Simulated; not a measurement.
Results of PBE+SOC (PAW) for 1T (CdI2-type) HfSe₂.

Run with plane-wave cutoff 520 eV, 12×12×6 k mesh (along the axes of the cell as run), Fermi–Dirac smearing 0.01 eV, PAW data made under PBE.

Computed at the level's own relaxed cell.

Predict the c axis length, band gap, lattice constant a, smallest direct gap on the k points sampled and bulk modulus B0.


c axis length: 7.023 Å
band gap: 0.38 eV (indirect)
lattice constant a: 3.770 Å
smallest direct gap on the k points sampled: 1.23 eV
bulk modulus B0: 2.70 GPa

Measured, for comparison: lattice parameter c 6.153 Å (temperature not stated, zero-point anharmonic expansion removed (computed with revB86b-DF2); no thermal correction; as tabulated in Björkman (2014), arXiv:1406.2436); lattice constant a 3.748 Å (temperature not stated, no zero-point or thermal correction; as tabulated in Björkman (2014), arXiv:1406.2436). Computed (rounded) less measured: lattice parameter c +14.1 %, lattice constant a +0.6 %.

Note: for a layered or molecular solid the relaxed cell lies over 5 % above the published volume, where the minimum can be shallow; the cell comes from a level without a dispersion term, which matters for the spacing of layers, chains or molecules; the bulk modulus comes from volumes at which shape and atoms were relaxed.

Static lattice: no zero-point or thermal effects.

The result took roughly 60 core-minutes.

The program is a quantum-chemistry and plane-wave code.
